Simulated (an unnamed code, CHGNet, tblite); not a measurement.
# How well does each level of theory give the lattice parameter c of 1T (CdI2-type) ZrS₂?

Reference value: 5.805 Å (measured, temperature not stated, zero-point anharmonic expansion removed (computed with revB86b-DF2); no thermal correction; as tabulated in Björkman (2014), arXiv:1406.2436).

Problem. Put these levels in order of the lattice parameter c that they give for 1T (CdI2-type) ZrS₂, smallest first: CHGNet 0.3.0 (CHGNet), GFN1-xTB (tblite), PBE-D4 (unnamed code), PBE0 (unnamed code).

Solution. GFN1-xTB (5.183 Å), PBE-D4 (5.821 Å), PBE0 (6.575 Å), CHGNet 0.3.0 (6.773 Å)

Differences against the reference: GFN1-xTB -10.7 %, CHGNet 0.3.0 +16.7 %, PBE-D4 +0.28 %, PBE0 +13.3 %.

Zero-point expansion is taken out of the measured value, but thermal expansion isn't, so some of the effect of vibrations stays in the comparison.  PBE0: the cell comes from a level without a dispersion term, which matters for the spacing of layers, chains or molecules. GFN1-xTB: the method was fitted mainly to molecules. GFN1-xTB: the run uses a supercell at the zone centre in place of a k mesh. Cutoffs and k meshes differ between the levels. The unnamed code's density-functional and Hartree–Fock values are scalar-relativistic unless marked +SOC, with PAW data made under PBE.

Machine-learned potentials (CHGNet 0.3.0) are trained on DFT data, which may include these solids.

Differences are worked out from the printed values.
